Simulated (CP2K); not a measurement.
# C2H4Cl2 (1,1-dichloroethane): B3LYP/6-31G(d) (spherical functions)

What is the energy change on altering one bond length of C2H4Cl2 (1,1-dichloroethane) at B3LYP/6-31G* (spherical functions)? 

Program for the calculation: CP2K 2026.2.

1 further run of the same task is left out (set aside as unsound or not needed).

**Measured values to compare with.**

From NIST CCCBDB, for the gas: dipole moment 2.06 D.

The results are compared with them further down.

**1. The system as given**

The species is C2H4Cl2 (8 atoms), meant as a singlet with charge 0. SMILES: `CC(Cl)Cl`. The shape is that of a PBE0-D4/def2-TZVP optimisation.

Bond lengths: C1–C2 1.504 Å, C2–Cl3 1.777 Å, C2–Cl4 1.777 Å, C1–H5 1.090 Å, C1–H6 1.091 Å, C1–H7 1.091 Å, C2–H8 1.087 Å. Some angles: C1–C2–Cl3 110.8°, C1–C2–Cl4 110.8°, Cl3–C2–Cl4 110.4°, C1–C2–H8 112.5°, Cl3–C2–H8 106.0°, Cl4–C2–H8 106.0°, C2–C1–H5 110.4°, C2–C1–H6 109.6°, C2–C1–H7 109.6°, H5–C1–H6 109.0°.

**2. The energy at B3LYP/6-31G(d) (spherical functions)**

molecule.inp

```
&global
  project molecule
  run_type ENERGY
  print_level MEDIUM
&end global

&force_eval
  method QS
  &dft
    basis_set_file_name ./6_31gs.basis
    potential_file_name POTENTIAL
    &qs
      method GAPW
      eps_default 1.0E-10
    &end qs
    &mgrid
      cutoff 280
      rel_cutoff 50
      ngrids 4
    &end mgrid
    &poisson
      periodic NONE
      poisson_solver MULTIPOLE
    &end poisson
    &scf
      scf_guess ATOMIC
      eps_scf 1.0E-07
      max_scf 80
      added_mos 10
      &diagonalization
        algorithm STANDARD
      &end diagonalization
      &mixing
        method DIRECT_P_MIXING
        alpha 0.4
      &end mixing
    &end scf
    &xc
      &xc_functional
        &hyb_gga_xc_b3lyp
        &end hyb_gga_xc_b3lyp
      &end xc_functional
      &hf
        fraction 0.2
        &screening
          eps_schwarz 1.0E-10
        &end screening
        &memory
          max_memory 1050
        &end memory
      &end hf
    &end xc
    &print
      &moments
        periodic F
        reference COM
        max_moment 1
      &end moments
      &mo ON
        energies T
        occupation_numbers T
        ndigits 6
        &each
          qs_scf 0
        &end each
        add_last NUMERIC
      &end mo
      &lowdin ON
      &end lowdin
      &hirshfeld OFF
      &end hirshfeld
      &mo_molden ON
        ndigits 8
      &end mo_molden
    &end print
  &end dft
  &subsys
    &cell
      abc 9.8 10.2 9.2
      periodic NONE
    &end cell
    &coord
      UNIT bohr
      C      0.4025495     1.5082282    -0.0040062
      C     -0.3513568    -1.2196670     0.2489903
      Cl     2.0934386    -3.2421842    -0.8522098
      Cl    -3.2078857    -1.8287069    -1.4091877
      H      0.7361806     1.9800550    -1.9812834
      H     -1.1018237     2.7133444     0.7294154
      H      2.1299670     1.8516670     1.0690748
      H     -0.7010506    -1.7627176     2.1991877
    &end coord
    &topology
      &center_coordinates
      &end center_coordinates
    &end topology
    &kind C
      basis_set 6-31Gs
      potential ALL
      lebedev_grid 194
      radial_grid 100
    &end kind
    &kind Cl
      basis_set 6-31Gs
      potential ALL
      lebedev_grid 194
      radial_grid 100
    &end kind
    &kind H
      basis_set 6-31Gs
      potential ALL
      lebedev_grid 194
      radial_grid 100
    &end kind
  &end subsys
&end force_eval
```

On the command line:

```
$ OMP_NUM_THREADS=1 cp2k.psmp -i molecule.inp > molecule.out 2>&1
```

Standard output, shortened:

```text
CP2K| version string:                                       CP2K version 2026.2
[...]
 GLOBAL| Method name                                                        CP2K
[...]
 GLOBAL| Run type                                                         ENERGY
[...]
 DFT| Spin restricted Kohn-Sham (RKS) calculation                            RKS
 DFT| Multiplicity                                                             1
[...]
 DFT| Charge                                                                   0
[...]
 FUNCTIONAL| HYB_GGA_XC_B3LYP:
[...]
 QS| Method:                                                                GAPW
[...]
 QS| Density cutoff [a.u.]:                                                140.0
[...]
 QS| Relative density cutoff [a.u.]:                                        25.0
[...]
                             - Atoms:                                          8
[...]
                             - Spherical basis functions:                     72
[...]
 Number of electrons:                                                         50
[...]
     1 P_Mix/Diag. 0.40E+00    3.5     0.44280790      -999.5735632491 -1.00E+03
[...]
    15 DIIS/Diag.  0.90E-07    1.1     0.00000004      -999.0070660038  6.82E-13
  *** SCF run converged in    15 steps ***
[...]
  Overlap energy of the core charge distribution:               0.00000364849055
  Self energy of the core charge distribution:               -461.55224186699843
  Core Hamiltonian energy:                                   -543.69006492844937
  Hartree energy:                                             118.18819756871947
  Exchange-correlation energy:                                -10.08966923628709
  Hartree-Fock Exchange energy:                               -13.38416737336722
[...]
                     Mulliken Population Analysis
 #  Atom  Element  Kind  Atomic population                           Net charge
       1     C        1          6.429686                             -0.429686
       2     C        1          6.307542                             -0.307542
       3     Cl       2         17.022417                             -0.022417
       4     Cl       2         17.022163                             -0.022163
       5     H        3          0.811639                              0.188361
       6     H        3          0.820479                              0.179521
       7     H        3          0.820767                              0.179233
       8     H        3          0.765306                              0.234694
 # Total charge                             50.000000                 -0.000000
[...]
  Dipole moment [Debye]
    X=  0.3000703E+00 Y=  0.1687460E+01 Z=  0.1403988E+01  Total=      2.2155688
 ENERGY| Total FORCE_EVAL ( QS ) energy [hartree]           -999.007066003842283
[...]
```

It took 20 s on 1 thread of Arm Neoverse V2, shared host; peak memory 0.55 GiB.

**3. The distorted shape**

gas.inp

```
&GLOBAL
    PROJECT_NAME gas
    RUN_TYPE ENERGY
    PRINT_LEVEL MEDIUM
&END GLOBAL

&FORCE_EVAL
    METHOD QS
    &DFT
        BASIS_SET_FILE_NAME ./6_31gs.basis
        POTENTIAL_FILE_NAME POTENTIAL
        &QS
            METHOD GAPW
            EPS_DEFAULT 1.0E-10
        &END QS
        &MGRID
            CUTOFF 280
            REL_CUTOFF 50
            NGRIDS 4
        &END MGRID
        &POISSON
            PERIODIC NONE
            POISSON_SOLVER MULTIPOLE
        &END POISSON
        &SCF
            SCF_GUESS ATOMIC
            EPS_SCF 1.0E-07
            MAX_SCF 100
            ADDED_MOS 10
            &DIAGONALIZATION
                ALGORITHM STANDARD
            &END DIAGONALIZATION
            &MIXING
                METHOD DIRECT_P_MIXING
                ALPHA 0.4
            &END MIXING
        &END SCF
        ! functional
        &XC
            &XC_FUNCTIONAL
                &HYB_GGA_XC_B3LYP
                &END HYB_GGA_XC_B3LYP
            &END XC_FUNCTIONAL
            &HF
                FRACTION 0.2
                &SCREENING
                    EPS_SCHWARZ 1.0E-10
                &END SCREENING
                &MEMORY
                    MAX_MEMORY 1050
                &END MEMORY
            &END HF
        &END XC
        &PRINT
            &MOMENTS
                PERIODIC F
                REFERENCE COM
                MAX_MOMENT 1
            &END MOMENTS
            &MO ON
                ENERGIES T
                OCCUPATION_NUMBERS T
                NDIGITS 6
                &EACH
                    QS_SCF 0
                &END EACH
                ADD_LAST NUMERIC
            &END MO
            &LOWDIN ON
            &END LOWDIN
            &HIRSHFELD OFF
            &END HIRSHFELD
            &MO_MOLDEN ON
                NDIGITS 8
            &END MO_MOLDEN
        &END PRINT
    &END DFT
    ! structure
    &SUBSYS
        ! box in angstrom
        &CELL
            ABC 10.1 10.2 9.2
            PERIODIC NONE
        &END CELL
        &COORD
            SCALED T
            C    0.53575233   0.59196520   0.49350272
            C    0.49625233   0.45044167   0.50805489
            Cl   0.62434441   0.34551324   0.44471467
            Cl   0.34658797   0.41884461   0.41267772
            H    0.55323252   0.61644363   0.37977120
            H    0.45693252   0.65448676   0.53568859
            H    0.65341203   0.61512853   0.57374370
            H    0.47793054   0.42226814   0.62022880
        &END COORD
        &KIND C
            BASIS_SET 6-31Gs
            POTENTIAL ALL
            LEBEDEV_GRID 194
            RADIAL_GRID 100
        &END KIND
        &KIND Cl
            BASIS_SET 6-31Gs
            POTENTIAL ALL
            LEBEDEV_GRID 194
            RADIAL_GRID 100
        &END KIND
        &KIND H
            BASIS_SET 6-31Gs
            POTENTIAL ALL
            LEBEDEV_GRID 194
            RADIAL_GRID 100
        &END KIND
    &END SUBSYS
&END FORCE_EVAL
```

On the command line:

```
$ OMP_NUM_THREADS=1 cp2k.psmp gas.inp > gas.out
```

Standard output, shortened:

```text
CP2K| version string:                                       CP2K version 2026.2
[...]
 GLOBAL| Method name                                                        CP2K
[...]
 GLOBAL| Run type                                                         ENERGY
[...]
 DFT| Spin restricted Kohn-Sham (RKS) calculation                            RKS
 DFT| Multiplicity                                                             1
[...]
 DFT| Charge                                                                   0
[...]
 FUNCTIONAL| HYB_GGA_XC_B3LYP:
[...]
 QS| Method:                                                                GAPW
[...]
 QS| Density cutoff [a.u.]:                                                140.0
[...]
 QS| Relative density cutoff [a.u.]:                                        25.0
[...]
                             - Atoms:                                          8
[...]
                             - Spherical basis functions:                     72
[...]
 Number of electrons:                                                         50
[...]
     1 P_Mix/Diag. 0.40E+00    3.6     0.43372251      -999.4503627390 -9.99E+02
[...]
    14 DIIS/Diag.  0.65E-07    1.2     0.00000003      -998.9704050186  0.00E+00
  *** SCF run converged in    14 steps ***
[...]
  Overlap energy of the core charge distribution:               0.00000280138749
  Self energy of the core charge distribution:               -461.55224186699843
  Core Hamiltonian energy:                                   -543.91904713747908
  Hartree energy:                                             118.38732698913569
  Exchange-correlation energy:                                -10.02047030222960
  Hartree-Fock Exchange energy:                               -13.36368422999770
[...]
  Dipole moment [Debye]
    X=  0.8888982E-01 Y=  0.1588030E+01 Z=  0.1278779E+01  Total=      2.0408374
 ENERGY| Total FORCE_EVAL ( QS ) energy [hartree]           -998.970405018596580
[...]
```

It took 20 s on 1 thread of Arm Neoverse V2, shared host; peak memory 0.57 GiB.

**4. Results**

At B3LYP/6-31G* (spherical functions):

| quantity | value |
| --- | --- |
| first shape: total energy | -999.00707 Eh |
| first shape: dipole moment | 2.22 D |
| first shape: HOMO energy | -8.24 eV |
| first shape: LUMO energy | 0.00 eV |
| first shape: HOMO–LUMO gap | 8.24 eV |
| distorted shape: total energy | -998.97041 Eh |
| distorted shape: dipole moment | 2.04 D |
| distorted shape: HOMO energy | -8.24 eV |
| distorted shape: LUMO energy | -0.05 eV |
| distorted shape: HOMO–LUMO gap | 8.19 eV |
| energy change with the C1–H7 bond stretched from 1.091 to 1.419 Å | 0.998 eV |

With the C1–H7 bond stretched from 1.091 to 1.419 Å the energy rises by 1.00 eV (23.0 kcal/mol). The first shape isn't relaxed at this level, so the change isn't measured from a minimum. The measured dipole moment is 2.06 D (NIST CCCBDB); the computed value is 0.16 D (8 %) too high.
